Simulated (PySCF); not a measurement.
PySCF input (TPSSh/def2-TZVPD):

```python
from pyscf import gto, scf, dft

mol = gto.M(
    atom='''
    C    -0.00000000   -0.00000000   -0.62165074
    C     0.00000000    0.00000000    0.62165074
    H     0.00000000    0.00000000    1.70119702
    H    -0.00000000   -0.00000000   -1.70119702
    ''',
    basis='def2-tzvpd',
    charge=1,
    spin=1,
    symmetry='D2h',
    verbose=4,
)

mf = dft.UKS(mol, xc='tpssh').density_fit(auxbasis='def2-universal-jkfit')
mf.grids.level = 3
mf.conv_tol = 1e-9
mf.max_cycle = 100
mf.max_memory = 1500
mf.kernel()
if not mf.converged:
    mf = mf.newton()
    mf.kernel(mf.make_rdm1())
mf.analyze()
```

Output:

```
PySCF version 2.14.0

[INPUT] verbose = 4
[INPUT] num. atoms = 4
[INPUT] num. electrons = 13
[INPUT] charge = 1
[INPUT] spin (= nelec alpha-beta = 2S) = 1
[INPUT] symmetry D2h subgroup None
[INPUT] Mole.unit = angstrom
[INPUT] Symbol           X                Y                Z      unit          X                Y                Z       unit  Magmom
[INPUT]  1 C      0.000000000000   0.000000000000  -0.621650740000 AA    0.000000000000   0.000000000000  -1.174749643733 Bohr   0.0
[INPUT]  2 C      0.000000000000   0.000000000000   0.621650740000 AA    0.000000000000   0.000000000000   1.174749643733 Bohr   0.0
[INPUT]  3 H      0.000000000000   0.000000000000   1.701197020000 AA    0.000000000000   0.000000000000   3.214796451726 Bohr   0.0
[INPUT]  4 H      0.000000000000   0.000000000000  -1.701197020000 AA    0.000000000000   0.000000000000  -3.214796451726 Bohr   0.0

nuclear repulsion = 24.0939303373249
point group symmetry = Dooh, use subgroup D2h
symmetry origin: [0. 0. 0.]
symmetry axis x: [1. 0. 0.]
symmetry axis y: [0. 1. 0.]
symmetry axis z: [0. 0. 1.]
num. orbitals of irrep Ag = 22
num. orbitals of irrep B1g = 4
num. orbitals of irrep B2g = 10
num. orbitals of irrep B3g = 10
num. orbitals of irrep Au = 4
num. orbitals of irrep B1u = 22
num. orbitals of irrep B2u = 10
num. orbitals of irrep B3u = 10
number of shells = 36
number of NR pGTOs = 126
number of NR cGTOs = 92
basis = def2-tzvpd
ecp = {}

******** <class 'pyscf.df.df_jk.DFSymAdaptedUKS'> ********
method = DFSymAdaptedUKS
initial guess = minao
damping factor = 0
level_shift factor = 0
DIIS = <class 'pyscf.scf.diis.CDIIS'>
diis_start_cycle = 1
diis_space = 8
diis_damp = 0
SCF conv_tol = 1e-09
SCF conv_tol_grad = None
SCF max_cycles = 100
direct_scf = False
number electrons alpha = 7  beta = 6
XC library pyscf.dft.libxc version 7.1.2
    S. Lehtola, C. Steigemann, M. J. T. Oliveira, and M. A. L. Marques,  SoftwareX 7, 1–5 (2018)
XC functionals = tpssh
    V. N. Staroverov, G. E. Scuseria, J. Tao, and J. P. Perdew,  J. Chem. Phys. 119, 12129 (2003)
radial grids:
    Treutler-Ahlrichs [JCP 102, 346 (1995); DOI:10.1063/1.469408] (M4) radial grids

becke partition: Becke, JCP 88, 2547 (1988); DOI:10.1063/1.454033
pruning grids: <function nwchem_prune>
grids dens level: 3
symmetrized grids: D2h
[...]
beta  HOMO (B2u) = -0.606755955518538  LUMO (B3u) = -0.530637643308528
  HOMO = -0.606755955519  LUMO = -0.530637643309  gap/eV = 2.07128
Extra cycle  E= -76.9558202082415  delta_E= -3.13e-13  |g|= 1.65e-07  |ddm|= 4.49e-06
converged SCF energy = -76.9558202082415  <S^2> = 0.75295722  2S+1 = 2.002955
**** SCF Summaries ****
Total Energy =                         -76.955820208241491
Nuclear Repulsion Energy =              24.093930337324892
One-electron Energy =                 -145.682265823065819
Two-electron Energy =                   44.632515277499436
Two-electron Coulomb Energy =           55.822219816083731
DFT Exchange-Correlation Energy =      -11.189704538584296
HOMO-LUMO gap [eV] =                     2.071284776737455
Wave-function symmetry = B3u
alpha occupancy for each irrep:     Ag  B1g  B2g  B3g   Au  B1u  B2u  B3u
                                     3    0    0    0    0    2    1    1
beta  occupancy for each irrep:     Ag  B1g  B2g  B3g   Au  B1u  B2u  B3u
                                     3    0    0    0    0    2    1    0
**** MO energy ****
alpha MO #1 (Ag #1), energy= -10.5163139178295 occ= 1
alpha MO #2 (B1u #1), energy= -10.5146488724805 occ= 1
alpha MO #3 (Ag #2), energy= -1.11150319461032 occ= 1
alpha MO #4 (B1u #2), energy= -0.878559784147999 occ= 1
alpha MO #5 (Ag #3), energy= -0.806075947315605 occ= 1
alpha MO #6 (B3u #1), energy= -0.662707183914239 occ= 1
alpha MO #7 (B2u #1), energy= -0.620866072732049 occ= 1
alpha MO #8 (B2g #1), energy= -0.343451264022763 occ= 0
alpha MO #9 (B3g #1), energy= -0.311812797113491 occ= 0
alpha MO #10 (B1u #3), energy= -0.193182927576228 occ= 0
alpha MO #11 (Ag #4), energy= -0.161585967939873 occ= 0
alpha MO #12 (Ag #5), energy= -0.142002298262219 occ= 0
alpha MO #13 (B1u #4), energy= -0.0826077887336609 occ= 0
alpha MO #14 (B3u #2), energy= -0.0681512795722936 occ= 0
alpha MO #15 (B2u #2), energy= -0.0583223419982092 occ= 0
alpha MO #16 (B1g #1), energy= -0.0313892674024356 occ= 0
alpha MO #17 (Ag #6), energy= -0.0310628215827506 occ= 0
alpha MO #18 (B2g #2), energy= -0.0121399837781992 occ= 0
alpha MO #19 (B3g #2), energy= -0.00435035818540408 occ= 0
alpha MO #20 (Ag #7), energy= 0.0513065412967626 occ= 0
alpha MO #21 (B1u #5), energy= 0.0591522996982761 occ= 0
alpha MO #22 (Ag #8), energy= 0.0696758737323972 occ= 0
alpha MO #23 (B3u #3), energy= 0.0711304524030275 occ= 0
alpha MO #24 (B2u #3), energy= 0.0816270618739117 occ= 0
alpha MO #25 (B1u #6), energy= 0.0986533383620862 occ= 0
alpha MO #26 (Au #1), energy= 0.0989647495303476 occ= 0
alpha MO #27 (B1u #7), energy= 0.115455427064726 occ= 0
alpha MO #28 (B2g #3), energy= 0.172405349359853 occ= 0
alpha MO #29 (B3g #3), energy= 0.175075166092874 occ= 0
alpha MO #30 (B3u #4), energy= 0.26082832215228 occ= 0
alpha MO #31 (Ag #9), energy= 0.262361798677315 occ= 0
alpha MO #32 (B2u #4), energy= 0.268536868850698 occ= 0
alpha MO #33 (B1u #8), energy= 0.310154880563211 occ= 0
alpha MO #34 (B2g #4), energy= 0.364277280265235 occ= 0
alpha MO #35 (B3g #4), energy= 0.377647500859483 occ= 0
alpha MO #36 (Ag #10), energy= 0.39683671289264 occ= 0
alpha MO #37 (B1u #9), energy= 0.427921941019971 occ= 0
alpha MO #38 (B1g #2), energy= 0.454914168141792 occ= 0
alpha MO #39 (Ag #11), energy= 0.455475320273066 occ= 0
alpha MO #40 (Ag #12), energy= 0.459576194016802 occ= 0
alpha MO #41 (B1u #10), energy= 0.576537573542666 occ= 0
alpha MO #42 (B3u #5), energy= 0.601252845025796 occ= 0
alpha MO #43 (B2u #5), energy= 0.62109730181137 occ= 0
alpha MO #44 (B1u #11), energy= 0.690010567810333 occ= 0
alpha MO #45 (Au #2), energy= 0.715558279564816 occ= 0
alpha MO #46 (B1u #12), energy= 0.716384176671529 occ= 0
alpha MO #47 (B2g #5), energy= 0.84457133547253 occ= 0
alpha MO #48 (B3g #5), energy= 0.859157947190959 occ= 0
alpha MO #49 (Ag #13), energy= 1.08283937275069 occ= 0
alpha MO #50 (B3u #6), energy= 1.09745702248613 occ= 0
alpha MO #51 (B2u #6), energy= 1.12555971586051 occ= 0
alpha MO #52 (B1u #13), energy= 1.35541648441687 occ= 0
alpha MO #53 (Ag #14), energy= 1.41575748868231 occ= 0
alpha MO #54 (B2g #6), energy= 1.49193371217542 occ= 0
alpha MO #55 (B3g #6), energy= 1.51652564947315 occ= 0
alpha MO #56 (B1u #14), energy= 1.53804359613419 occ= 0
alpha MO #57 (B3u #7), energy= 1.68146621995862 occ= 0
alpha MO #58 (B2u #7), energy= 1.69434005219709 occ= 0
alpha MO #59 (Ag #15), energy= 1.70011279761915 occ= 0
alpha MO #60 (B1u #15), energy= 2.04460708036856 occ= 0
alpha MO #61 (B1g #3), energy= 2.13521442178972 occ= 0
alpha MO #62 (Ag #16), energy= 2.13609763684564 occ= 0
alpha MO #63 (B2g #7), energy= 2.15770904761629 occ= 0
alpha MO #64 (B3g #7), energy= 2.16862101889325 occ= 0
alpha MO #65 (B2u #8), energy= 2.1806914819832 occ= 0
alpha MO #66 (B3u #8), energy= 2.1807112554028 occ= 0
alpha MO #67 (B3u #9), energy= 2.41374355764819 occ= 0
alpha MO #68 (Ag #17), energy= 2.43554103792743 occ= 0
alpha MO #69 (B2u #9), energy= 2.44474447118356 occ= 0
alpha MO #70 (B3g #8), energy= 2.57074440577068 occ= 0
alpha MO #71 (B2g #8), energy= 2.5707721683444 occ= 0
alpha MO #72 (B1u #16), energy= 2.6207916913502 occ= 0
alpha MO #73 (Ag #18), energy= 2.62747654306068 occ= 0
alpha MO #74 (B1g #4), energy= 2.71918726343857 occ= 0
alpha MO #75 (Ag #19), energy= 2.72083860649602 occ= 0
alpha MO #76 (B2g #9), energy= 2.73196324896202 occ= 0
alpha MO #77 (B3g #9), energy= 2.75761408087455 occ= 0
alpha MO #78 (Au #3), energy= 2.81278402099853 occ= 0
alpha MO #79 (B1u #17), energy= 2.81290768706599 occ= 0
alpha MO #80 (B1u #18), energy= 2.99540869609055 occ= 0
alpha MO #81 (Au #4), energy= 3.20194793519212 occ= 0
alpha MO #82 (B1u #19), energy= 3.20221129565869 occ= 0
alpha MO #83 (Ag #20), energy= 3.35090265417985 occ= 0
alpha MO #84 (B3u #10), energy= 3.48026973775509 occ= 0
alpha MO #85 (B2u #10), energy= 3.50953013391648 occ= 0
alpha MO #86 (B2g #10), energy= 4.35475591930934 occ= 0
alpha MO #87 (B3g #10), energy= 4.38841573150538 occ= 0
alpha MO #88 (B1u #20), energy= 4.41787427345646 occ= 0
alpha MO #89 (B1u #21), energy= 4.68000673906158 occ= 0
alpha MO #90 (Ag #21), energy= 5.16580133760363 occ= 0
alpha MO #91 (Ag #22), energy= 21.9076368197975 occ= 0
alpha MO #92 (B1u #22), energy= 22.4404059290899 occ= 0
beta  MO #1 (Ag #1), energy= -10.5073189537164 occ= 1
beta  MO #2 (B1u #1), energy= -10.5056658907272 occ= 1
beta  MO #3 (Ag #2), energy= -1.06935413744817 occ= 1
beta  MO #4 (B1u #2), energy= -0.86450087197051 occ= 1
beta  MO #5 (Ag #3), energy= -0.801306468409553 occ= 1
beta  MO #6 (B2u #1), energy= -0.606755955518538 occ= 1
beta  MO #7 (B3u #1), energy= -0.530637643308528 occ= 0
beta  MO #8 (B3g #1), energy= -0.297554362238329 occ= 0
beta  MO #9 (B2g #1), energy= -0.268510251587075 occ= 0
beta  MO #10 (B1u #3), energy= -0.17586018509542 occ= 0
```
